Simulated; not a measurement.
According to the unnamed program at the PBE level (PAW), PdS₂ in the orthorhombic phase (Pbca; Pd on 4a, S on 8c) relaxes to a = 5.492 Å, b = 5.586 Å, c = 8.808 Å. Pd has 4 nearest neighbours from 2.33 Å (square planar). Its formation energy from the elements is -0.29 eV/atom, with no fitted shifts.

The Kohn–Sham gap is 0.71 eV (indirect).

Measured, for comparison: gap (eV) 0.70 [indirect, bulk, cited; temperature not stated; as given in Two-dimensional noble-metal chalcogenides and phosphochalcogenides, Angew. Chem. Int. Ed. (2020), anie201914886, PMC7463173] against 0.71 (no spin–orbit coupling). The calculation is for a static lattice.

The first step of the workflow began from a Materials Project structure, measured or hypothetical; the Crystallography Open Database files this formula in space group No. 61, but the cells were not matched. Whether it is the stable phase at ambient conditions was not checked. The PBE relaxation kept the symmetry of its start; its stability against distortions is not shown here. No spin polarisation was allowed. The volume lies over 15 % above that of the usual cell of this phase: another minimum, or an error of the functional. A crystal of weakly bound layers computed without a dispersion correction: the cell and the soft elastic constants depend strongly on that. The references are the lowest solids computed at this level, not always the standard phases. Scalar-relativistic: spin–orbit coupling is off unless named, which matters more the heavier the elements.

Potentials: the later of the program's two PAW sets.
